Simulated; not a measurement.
# SiH₂Cl (doublet): correlated methods under varied settings at distance Cl1–H2 along a hydrogen transfer = 1.817 Å

Aim: run SiH₂Cl (doublet) at one geometry under a spread of methods and options, and see what each costs and gives.

Program: an electronic-structure code, Gaussian basis. Level of theory: the settings change from run to run. These are calculated values, not measurements.

8 further runs of the same task are left out: 8 that didn't finish.

## 1. The geometry

The geometry derives from fragments relaxed apart (PBE0/def2-TZVP) and kept rigid, so it is no stationary point. A hydrogen atom is moved between rigid fragments.

4 atoms, charge 0, spin multiplicity 2.

Atoms are counted from 1 here; the program's logs count them from 0.

Bond lengths: H2–Si3 1.655 Å, Si3–H4 1.532 Å. Angles: H2–Si3–H4 105.0°.

## 2. MP2 on UHF/6-31G

File in.yaml:

```yaml
crystal:
  periodic: [false, false, false]
  atoms:
    - {symbol: Cl, position_ang: [-1.574928, 0.022748, 0.000000]}
    - {symbol: H, position_ang: [0.242072, 0.022748, 0.000000]}
    - {symbol: Si, position_ang: [1.897072, 0.022748, 0.000000]}
    - {symbol: H, position_ang: [2.293506, -1.456765, 0.000000]}
basis:
  gaussian: {orbitals: 6-31G}
magnetization: {spin_polarized: true, initial_magnetization: 1}
hamiltonian: {pseudopotentials: {relativity: scalar}}
correlation: {method: mp2, electrons: valence}
output: {forces: true}
```

The run is started by

```bash
dft run in.yaml --threads 1 --pin off --events-out ev --progress --plain --max-ram 2393MiB
```

Log, cut to the lines that bear on the results:

```text
Functional definition: HF
  name "HF"
  cite "Fock, Z. Phys. 61, 126 (1930) doi:10.1007/BF01340294"
  parent pbe
[...]
347 factors; integrals over basis functions are off by at most 2.1e-4 eV
[...]
mean field -20441.26604140 eV, -751.2026714335 hartree, gradient 2.7e-6 eV, S^2 0.999871; 20 other end points of the search recorded, 0 dependent functions left out
10 core orbitals not correlated: weight in the atoms' cores, before any rotation towards them, 1.000 or more for the frozen orbitals, at most 0.000 for the correlated occupied ones
reference -20441.26604140 eV, -751.2026714335 hartree; 7, 6 occupied and 13, 14 virtual orbitals, 347 factors
second order -2.08526513 eV of doubles, -0.00000000 eV of singles
[...]
WARN: the results are in doubt because the forces break the atoms' symmetry
Total energy: -20443.35130653 eV, -751.2793035136 hartree
Relativity: scalar
Atom 0 at    -1.574928     0.022748     0.000000 Å, force     0.751112    -0.078210     0.029818 eV/Å
Atom 1 at     0.242072     0.022748     0.000000 Å, force    -1.010924    -0.174612    -0.062555 eV/Å
Atom 2 at     1.897072     0.022748     0.000000 Å, force     0.516622     0.708313     0.032735 eV/Å
Atom 3 at     2.293506    -1.456765     0.000000 Å, force    -0.256811    -0.455491     0.000001 eV/Å
Dipole moment:     0.957185    -0.162471     0.000610 e Å
In doubt: the forces break the atoms' symmetry
```

It took 2.6 s on 1 thread of Intel Xeon Platinum 8375C at 2.90GHz, shared host.

From the report: ⟨S²⟩ of the determinant 1.000 (pure doublet: 0.75). The program marks this result as in doubt; its last lines say why.

## 3. MRCISD+Q(5,7)/6-31G

File in.yaml:

```yaml
crystal:
  periodic: [false, false, false]
  atoms:
    - {symbol: Cl, position_ang: [-1.574928, 0.022748, 0.000000]}
    - {symbol: H, position_ang: [0.242072, 0.022748, 0.000000]}
    - {symbol: Si, position_ang: [1.897072, 0.022748, 0.000000]}
    - {symbol: H, position_ang: [2.293506, -1.456765, 0.000000]}
basis:
  gaussian: {orbitals: 6-31G}
magnetization: {spin_polarized: false, initial_magnetization: 1}
correlation: {method: fic_mrcisd_q, electrons: outside_noble_gas, active_space: {window: {electrons: 5, orbitals: 7}}}
accuracy: high
```

Same command.

Log, cut to the lines that bear on the results:

```text
Functional definition: HF
  name "HF"
  cite "Fock, Z. Phys. 61, 126 (1930) doi:10.1007/BF01340294"
  parent pbe
[...]
615 factors; integrals over basis functions are off by at most 4.1e-9 eV
[...]
mean field -20392.23365959 eV, -749.4007646375 hartree, gradient 6.1e-8 eV, S^2 0.750000; 11 other end points of the search recorded, 0 dependent functions left out
reference -20392.23365959 eV, -749.4007646375 hartree; 17, 16 occupied and 13, 14 virtual orbitals, 615 factors
state -20393.45519237 eV, -749.4456551393 hartree
contracted CI cycle   1: correlation 0.00000000 eV, 0.0000000000 hartree, residual 9.53e0 eV
contracted CI cycle   2: correlation -1.74779706 eV, -0.0642303572 hartree, residual 1.87e0 eV
contracted CI cycle   3: correlation -1.84431248 eV, -0.0677772334 hartree, residual 5.83e-1 eV
[...]
contracted CI cycle  11: correlation -1.85598995 eV, -0.0682063725 hartree, residual 1.30e-3 eV
contracted CI cycle  12: correlation -1.85598999 eV, -0.0682063741 hartree, residual 5.74e-4 eV
contracted CI cycle  13: correlation -1.85599000 eV, -0.0682063744 hartree, residual 2.75e-4 eV
contracted CI cycle  14: correlation -1.85599000 eV, -0.0682063744 hartree, residual 1.28e-4 eV
contracted CI cycle  15: correlation -1.85599000 eV, -0.0682063744 hartree, residual 6.14e-5 eV
contracted CI cycle  16: correlation -1.85599000 eV, -0.0682063744 hartree, residual 2.73e-5 eV
contracted CI cycle  17: correlation -1.85599000 eV, -0.0682063744 hartree, residual 1.12e-5 eV
contracted CI cycle  18: correlation -1.85599000 eV, -0.0682063744 hartree, residual 4.83e-6 eV
contracted CI cycle  19: correlation -1.85599000 eV, -0.0682063744 hartree, residual 2.20e-6 eV
state -20393.45519237 eV, -749.4456551393 hartree; corrected -20395.39778405 eV, -749.5170440665 hartree
Total energy: -20395.39778405 eV, -749.5170440665 hartree
```

Wall time 9.5 s (1 thread of Intel Xeon Platinum 8375C at 2.90GHz, shared host).

From the report: 390 determinants; active occupations 1.97, 1.93, 1.00, 0.04, 0.04, 0.01, 0.00.

## 4. CCSDT(Q)/B on UHF/STO-3G

File in.yaml:

```yaml
crystal:
  periodic: [false, false, false]
  atoms:
    - {symbol: Cl, position_ang: [-1.574928, 0.022748, 0.000000]}
    - {symbol: H, position_ang: [0.242072, 0.022748, 0.000000]}
    - {symbol: Si, position_ang: [1.897072, 0.022748, 0.000000]}
    - {symbol: H, position_ang: [2.293506, -1.456765, 0.000000]}
basis:
  gaussian: {orbitals: STO-3G}
magnetization: {spin_polarized: true, initial_magnetization: 1}
hamiltonian: {pseudopotentials: {relativity: scalar}}
correlation: {method: ccsdt_q_b, electrons: valence}
scf: {omitted_lower_state_checks: [cluster_reference]}
output: {forces: true}
```

The command is unchanged.

Log, cut to the lines that bear on the results:

```text
Functional definition: HF
  name "HF"
  cite "Fock, Z. Phys. 61, 126 (1930) doi:10.1007/BF01340294"
  parent pbe
[...]
314 factors; integrals over basis functions are off by at most 4.6e-8 eV
[...]
mean field -20211.03174738 eV, -742.7417171869 hartree, gradient 2.6e-8 eV, S^2 0.787474; 13 other end points of the search recorded, 0 dependent functions left out
10 core orbitals not correlated: weight in the atoms' cores, before any rotation towards them, 1.000 or more for the frozen orbitals, at most 0.000 for the correlated occupied ones
reference -20211.03174738 eV, -742.7417171869 hartree; 7, 6 occupied and 3, 4 virtual orbitals, 314 factors
second order -0.98740198 eV of doubles, -0.00000000 eV of singles
cycle   1  -1.33127559 eV  change   -3.4e-1 eV  update   6.3e-2
[...]
cycle   6  -1.61579456 eV  change  -6.4e-10 eV  update   4.7e-9
perturbative correction -0.00052726 eV, -0.0000193765 hartree
[...]
WARN: the results are in doubt because the forces break the atoms' symmetry
Total energy: -20212.64806920 eV, -742.8011159182 hartree
Relativity: scalar
Atom 0 at    -1.574928     0.022748     0.000000 Å, force     0.973278    -0.050065    -0.000988 eV/Å
Atom 1 at     0.242072     0.022748     0.000000 Å, force     0.002393    -0.458321     0.002072 eV/Å
Atom 2 at     1.897072     0.022748     0.000000 Å, force    -0.194442    -0.055375    -0.001084 eV/Å
Atom 3 at     2.293506    -1.456765     0.000000 Å, force    -0.781229     0.563760     0.000000 eV/Å
Dipole moment:     0.857000    -0.024447    -0.000223 e Å
In doubt: the forces break the atoms' symmetry
Checks for a lower state left out: cluster_reference
```

Run time: 26 s. Hardware: 1 thread of Intel Xeon Platinum 8375C at 2.90GHz, shared host; peak memory 0.29 GiB.

From the report: ⟨S²⟩ of the determinant 0.787 (pure doublet: 0.75); correlation -1.6163 eV; T1 0.014; largest double amplitude 0.08. The program marks this result as in doubt; its last lines say why.

## 5. CCSD on UHF/def2-mTZVP

File in.yaml:

```yaml
crystal:
  periodic: [false, false, false]
  atoms:
    - {symbol: Cl, position_ang: [-1.574928, 0.022748, 0.000000]}
    - {symbol: H, position_ang: [0.242072, 0.022748, 0.000000]}
    - {symbol: Si, position_ang: [1.897072, 0.022748, 0.000000]}
    - {symbol: H, position_ang: [2.293506, -1.456765, 0.000000]}
basis:
  gaussian: {orbitals: def2-mTZVP}
magnetization: {spin_polarized: true, initial_magnetization: 1}
correlation: {method: ccsd, electrons: all, diis_vectors: 1}
scf: {lower_state_search: full}
```

Launched as before.

Log, cut to the lines that bear on the results:

```text
Functional definition: HF
  name "HF"
  cite "Fock, Z. Phys. 61, 126 (1930) doi:10.1007/BF01340294"
  parent pbe
[...]
440 factors; integrals over basis functions are off by at most 7.4e-4 eV
[...]
mean field -20394.45459081 eV, -749.4823823544 hartree, gradient 8.1e-6 eV, S^2 1.072515; 36 other end points of the search recorded, 0 dependent functions left out
determinant -20394.45459081 eV, -749.4823823544 hartree, with singles and doubles -20402.47367028 eV, -749.7770780894 hartree
determinant -20394.00816402 eV, -749.4659764725 hartree, with singles and doubles -20401.66408099 eV, -749.7473262317 hartree
determinant -20393.45172808 eV, -749.4455278288 hartree, with singles and doubles -20401.95176647 eV, -749.7578984781 hartree
determinant -20393.42327103 eV, -749.4444820517 hartree, with singles and doubles -20401.42750557 eV, -749.7386322454 hartree
[...]
determinant -20392.43644794 eV, -749.4082169720 hartree, with singles and doubles -20400.05577504 eV, -749.6882220781 hartree
determinant -20392.31682781 eV, -749.4038210134 hartree, with singles and doubles -20399.99053185 eV, -749.6858244354 hartree
determinant -20392.31127871 eV, -749.4036170877 hartree, with singles and doubles -20399.98451703 eV, -749.6856033947 hartree
determinant -20394.45459081 eV, -749.4823823544 hartree, with singles and doubles -20402.52024333 eV, -749.7787896176 hartree
determinant -20393.45172808 eV, -749.4455278288 hartree, with singles and doubles -20402.45251680 eV, -749.7763007133 hartree
determinant -20394.40987549 eV, -749.4807390968 hartree, with singles and doubles -20402.52868885 eV, -749.7790999845 hartree
reference -20394.45459081 eV, -749.4823823544 hartree; 17, 16 occupied and 33, 34 virtual orbitals, 440 factors
second order -6.89149936 eV of doubles, -0.00000000 eV of singles
cycle   1  -8.06565261 eV  change   -9.0e-8 eV  update   3.9e-6
Total energy: -20402.52024342 eV, -749.7787896209 hartree
```

Run time: 89 s. Hardware: 1 thread of Intel Xeon Platinum 8375C at 2.90GHz, shared host; peak memory 0.28 GiB.

From the report: ⟨S²⟩ of the determinant 1.073 (pure doublet: 0.75); correlation -8.0657 eV; T1 0.048; largest double amplitude 0.07.

## 6. All runs side by side

 † marks a result that the program doubts.

```csv
level,correlated,functions,energy (eV),time
MP2 on UHF/6-31G (relativity set) †,valence,30,-20443.3513,2.6 s
"MRCISD+Q(5,7)/6-31G",outside noble gas,30,-20395.3978,9.5 s
CCSDT(Q)/B on UHF/STO-3G (relativity set) †,valence,20,-20212.6481,26 s
CCSD on UHF/def2-mTZVP,all,50,-20402.5202,89 s
```

## 7. Summary of results

| quantity | value |
| --- | --- |
| runs | 4 |
| quickest | MP2 on UHF/6-31G (relativity set) †, 2.6 s |
| slowest | CCSD on UHF/def2-mTZVP, 89 s |

**Reading.** Total energies in different bases, with other cores or another treatment of relativity can't be set against each other. CCSD on UHF/def2-mTZVP took 35 times as long as MP2 on UHF/6-31G (relativity set) †; the jobs differ in more than the method.
